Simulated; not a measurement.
**CH₂Al (doublet): the correlation ladder, cc-pVTZ**

How much of the correlation energy of CH₂Al (doublet) does each wave-function method recover here?

Program: an electronic-structure code, Gaussian basis. Level of theory: cc-pVTZ, core rule «outside noble gas», up to 6 orbitals frozen. These are calculated values, not measurements.

Plan: UHF; CCSD(T) on ROHF; CCSD(T) on UHF; BCCD(T) on ROHF; CCSDT(Q) on ROHF; CCSDT(Q) on UHF; CASSCF and MRCISD+Q, 9 electrons in 10 orbitals; CASSCF and NEVPT2, 9 electrons in 10 orbitals.

7 further runs of the same task are left out: 4 for a known fault of the program, 3 set aside as unsound or not needed.

### 1 The geometry

The geometry is a PBE0/def2-TZVP stationary point (not a proven minimum) of the parent state, kept for this charge and spin.

4 atoms, charge 0, spin multiplicity 2.

Atoms are counted from 1 here; the program's logs count them from 0.

Bond lengths: Al1–C2 1.923 Å, Al1–H3 1.613 Å, C2–H4 1.088 Å. Angles: C2–Al1–H3 117.5°, Al1–C2–H4 152.8°.

In the tables R marks a restricted open-shell determinant and U an unrestricted one; 'valence' is the active space of 9 electrons in 10 orbitals; energies count from the table's Hartree-Fock row.

### 2 UHF

Input file in.yaml:

```yaml
crystal:
  periodic: [false, false, false]
  atoms:
    - {symbol: Al, position_ang: [0.000000, -0.074388, 0.613390]}
    - {symbol: C, position_ang: [0.000000, 0.010117, -1.308029]}
    - {symbol: H, position_ang: [0.000000, 1.321704, 1.420502]}
    - {symbol: H, position_ang: [0.000000, 0.549036, -2.253748]}
basis:
  gaussian: {orbitals: cc-pVTZ}
magnetization: {spin_polarized: true, initial_magnetization: 1}
hamiltonian: {xc: hf}
output: {orbitals: {seedname: orbitals}}
```

Run with:

```
$ dft run in.yaml --threads 1 --pin off --events-out ev --progress --plain --max-ram 2816MiB --backend cpu
```

The log of the run:

```text
Functional definition: HF
  name "HF"
  cite "Fock, Z. Phys. 61, 126 (1930) doi:10.1007/BF01340294"
  parent pbe
  exchange = exact_x
  correlation = 0
679 factors; their error is unknown
mean field evaluation 1: about -7635.9764 eV, gradient 2.2e1 eV
mean field evaluation 2: about -7636.9694 eV, gradient 1.9e1 eV
mean field evaluation 4: about -7639.6635 eV, gradient 1.1e0 eV
mean field evaluation 8: about -7639.5864 eV, gradient 4.2e-1 eV
mean field evaluation 16: about -7640.4484 eV, gradient 1.0e-4 eV
mean field evaluation 32: about -7642.1054 eV, gradient 1.9e0 eV
mean field evaluation 64: about -7641.6297 eV, gradient 7.9e-1 eV
mean field evaluation 96: about -7638.7056 eV, gradient 5.8e0 eV
mean field evaluation 128: about -7641.6438 eV, gradient 6.6e-1 eV
mean field evaluation 160: about -7639.5899 eV, gradient 1.4e-1 eV
mean field evaluation 192: about -7639.7457 eV, gradient 7.2e-1 eV
mean field evaluation 224: about -7640.6420 eV, gradient 1.4e0 eV
mean field -7642.27202569 eV, -280.8483168261 hartree, gradient 2.0e-5 eV, S^2 1.745164; 10 other end points of the search recorded, 0 dependent functions left out
reference -7642.27202569 eV, -280.8483168261 hartree; 11, 10 occupied and 81, 82 virtual orbitals, 679 factors
Total energy: -7642.27202569 eV, -280.8483168261 hartree
```

Wall time 5.5 s (1 thread of AMD EPYC 7R13, shared host).

From the report: ⟨S²⟩ of the determinant 1.745 (pure doublet: 0.75). The determinant is far from a pure spin state, so its energy mixes those of several spin states (harmless only where they are near-degenerate, as at dissociation).

### 3 CCSD(T) on ROHF

in.yaml, as its differences from that of step 2:

```diff
@@ -9,4 +9,4 @@
   gaussian: {orbitals: cc-pVTZ}
-magnetization: {spin_polarized: true, initial_magnetization: 1}
-hamiltonian: {xc: hf}
-output: {orbitals: {seedname: orbitals}}
+magnetization: {spin_polarized: false, initial_magnetization: 1}
+correlation: {method: ccsd_t, electrons: outside_noble_gas}
+output: {forces: true}
```

Run with:

```
$ dft run in.yaml --threads 2 --pin off --events-out ev --progress --plain --max-ram 16896MiB --backend cuda --devices 0, --max-vram 18GiB
```

The log of the run, cut to the lines that bear on the results:

```text
Functional definition: HF
  name "HF"
  cite "Fock, Z. Phys. 61, 126 (1930) doi:10.1007/BF01340294"
  parent pbe
[...]
548 factors; integrals over basis functions are off by at most 1.1e-3 eV
[...]
mean field -7640.37634876 eV, -280.7786519839 hartree, gradient 1.7e-6 eV, S^2 0.750000; 18 other end points of the search recorded, 0 dependent functions left out
[...]
determinant -7640.37634876 eV, -280.7786519839 hartree, with singles and doubles -7646.60487756 eV, -281.0075461955 hartree
determinant -7639.91609775 eV, -280.7617380713 hartree, with singles and doubles -7645.98452335 eV, -280.9847485987 hartree
determinant -7639.84699990 eV, -280.7591987721 hartree, with singles and doubles -7647.24577242 eV, -281.0310986472 hartree
determinant -7639.62432459 eV, -280.7510156054 hartree, with singles and doubles -7646.55030296 eV, -281.0055406157 hartree
[...]
reference -7639.84699990 eV, -280.7591987721 hartree; 5, 4 occupied and 81, 82 virtual orbitals, 548 factors
second order -6.23213153 eV of doubles, -0.07040560 eV of singles
cycle   1  -7.63758035 eV  change    7.8e-7 eV  update   2.0e-6
[...]
cycle  10  -7.63758115 eV  change   -9.9e-9 eV  update   5.7e-9
perturbative correction -0.29294645 eV, -0.0107655836 hartree
WARN: these amplitudes may be one of several solutions (largest doubles amplitude 0.07, level shift 0.59 eV)
[...]
Total energy: -7647.77752751 eV, -281.0506402860 hartree
Atom 0 at     0.000000    -0.074388     0.613390 Å, force     0.000000     0.065061    -0.289396 eV/Å
Atom 1 at     0.000000     0.010117    -1.308029 Å, force     0.000000     0.357071     0.392790 eV/Å
Atom 2 at     0.000000     1.321704     1.420502 Å, force     0.000000    -0.158312    -0.033889 eV/Å
Atom 3 at     0.000000     0.549036    -2.253748 Å, force    -0.000000    -0.263820    -0.069505 eV/Å
Dipole moment:     0.000000    -0.000859    -0.010009 e Å
```

Run time: 12 s. Hardware: 1 × H100 (card shared with other runs) with 2 threads of AMD EPYC 7R13, shared host; peak host memory 0.93 GiB.

From the report: correlation -7.9305 eV; T1 0.233; largest double amplitude 0.07. The report flags that the cluster equations may have other roots.

### 4 CCSD(T) on UHF

in.yaml, as its differences from that of step 3:

```diff
@@ -9,3 +9,3 @@
   gaussian: {orbitals: cc-pVTZ}
-magnetization: {spin_polarized: false, initial_magnetization: 1}
+magnetization: {spin_polarized: true, initial_magnetization: 1}
 correlation: {method: ccsd_t, electrons: outside_noble_gas}
```

Launched as before.

The log of the run, cut to the lines that bear on the results:

```text
Functional definition: HF
  name "HF"
  cite "Fock, Z. Phys. 61, 126 (1930) doi:10.1007/BF01340294"
  parent pbe
[...]
548 factors; integrals over basis functions are off by at most 1.1e-3 eV
[...]
mean field -7642.27220341 eV, -280.8483233573 hartree, gradient 1.4e-6 eV, S^2 1.745165; 23 other end points of the search recorded, 0 dependent functions left out
determinant -7642.27220341 eV, -280.8483233573 hartree, with singles and doubles -7647.65645666 eV, -281.0461910145 hartree
determinant -7641.71396334 eV, -280.8278084131 hartree, with singles and doubles -7647.29681367 eV, -281.0329743782 hartree
determinant -7641.64461756 eV, -280.8252600026 hartree, with singles and doubles -7647.15626818 eV, -281.0278094271 hartree
determinant -7640.44862455 eV, -280.7813080700 hartree, with singles and doubles -7646.53704267 eV, -281.0050533091 hartree
[...]
6 core orbitals not correlated: weight in the atoms' cores, before any rotation towards them, 1.000 or more for the frozen orbitals, at most 0.000 for the correlated occupied ones
reference -7642.27220341 eV, -280.8483233573 hartree; 5, 4 occupied and 81, 82 virtual orbitals, 548 factors
second order -4.46710726 eV of doubles, -0.00000000 eV of singles
cycle   1  -5.30406422 eV  change    6.5e-7 eV  update   4.7e-6
[...]
cycle   5  -5.30405991 eV  change    3.8e-7 eV  update   7.3e-7
perturbative correction -0.17891426 eV, -0.0065749777 hartree
[...]
Total energy: -7647.75517759 eV, -281.0498189416 hartree
Atom 0 at     0.000000    -0.074388     0.613390 Å, force    -0.000000     0.043469    -0.388793 eV/Å
Atom 1 at     0.000000     0.010117    -1.308029 Å, force     0.000000     0.574905     0.597458 eV/Å
Atom 2 at     0.000000     1.321704     1.420502 Å, force     0.000000    -0.221109    -0.083452 eV/Å
Atom 3 at     0.000000     0.549036    -2.253748 Å, force    -0.000000    -0.397265    -0.125213 eV/Å
Dipole moment:     0.000000     0.010287    -0.016210 e Å
```

Wall time 16 s (1 × H100 (card shared with other runs) with 2 threads of AMD EPYC 7R13, shared host); peak host memory 0.94 GiB.

From the report: ⟨S²⟩ of the determinant 1.745 (pure doublet: 0.75); correlation -5.4830 eV; T1 0.027; largest double amplitude 0.03. The determinant is far from a pure spin state, so its energy mixes those of several spin states (harmless only where they are near-degenerate, as at dissociation).

### 5 BCCD(T) on ROHF

in.yaml, as its differences from that of step 4:

```diff
@@ -9,4 +9,3 @@
   gaussian: {orbitals: cc-pVTZ}
-magnetization: {spin_polarized: true, initial_magnetization: 1}
-correlation: {method: ccsd_t, electrons: outside_noble_gas}
-output: {forces: true}
+magnetization: {spin_polarized: false, initial_magnetization: 1}
+correlation: {method: bccd_t, electrons: outside_noble_gas}
```

The command is unchanged.

The log of the run, cut to the lines that bear on the results:

```text
Functional definition: HF
  name "HF"
  cite "Fock, Z. Phys. 61, 126 (1930) doi:10.1007/BF01340294"
  parent pbe
[...]
548 factors; integrals over basis functions are off by at most 1.1e-3 eV
[...]
mean field -7640.37634876 eV, -280.7786519839 hartree, gradient 1.7e-6 eV, S^2 0.750000; 18 other end points of the search recorded, 0 dependent functions left out
[...]
determinant -7640.37634876 eV, -280.7786519839 hartree, with singles and doubles -7646.60487756 eV, -281.0075461955 hartree
determinant -7639.91609775 eV, -280.7617380713 hartree, with singles and doubles -7645.98452335 eV, -280.9847485987 hartree
determinant -7639.84699990 eV, -280.7591987721 hartree, with singles and doubles -7647.24577242 eV, -281.0310986472 hartree
determinant -7639.62432459 eV, -280.7510156054 hartree, with singles and doubles -7646.55030296 eV, -281.0055406157 hartree
[...]
determinant -7639.62432459 eV, -280.7510156054 hartree, with singles and doubles -7646.57386401 eV, -281.0064064684 hartree
determinant -7639.59029500 eV, -280.7497650411 hartree, with singles and doubles -7646.56222097 eV, -281.0059785946 hartree
unrestricted determinant -7642.27220341 eV, -280.8483233573 hartree, S^2 1.7452
6 core orbitals not correlated: weight in the atoms' cores, before any rotation towards them, 1.000 or more for the frozen orbitals, at most 0.000 for the correlated occupied ones
reference -7639.84699990 eV, -280.7591987721 hartree; 5, 4 occupied and 81, 82 virtual orbitals, 548 factors
second order -6.23213153 eV of doubles, -0.07040560 eV of singles
cycle   1  -7.63646511 eV  change    1.1e-3 eV  update   1.4e-1
[...]
cycle  20  -7.71507551 eV  change   -8.3e-7 eV  update   7.6e-6
perturbative correction -0.19187471 eV, -0.0070512655 hartree
WARN: these amplitudes may be one of several solutions (largest doubles amplitude 0.03, level shift 0.59 eV)
Total energy: -7647.75395013 eV, -281.0497738333 hartree
```

Wall time 10 s (1 × H100 (card shared with other runs) with 2 threads of AMD EPYC 7R13, shared host); peak host memory 0.85 GiB.

From the report: correlation -7.9070 eV; largest double amplitude 0.03. The report flags that the cluster equations may have other roots.

[end of part 1 of 2]
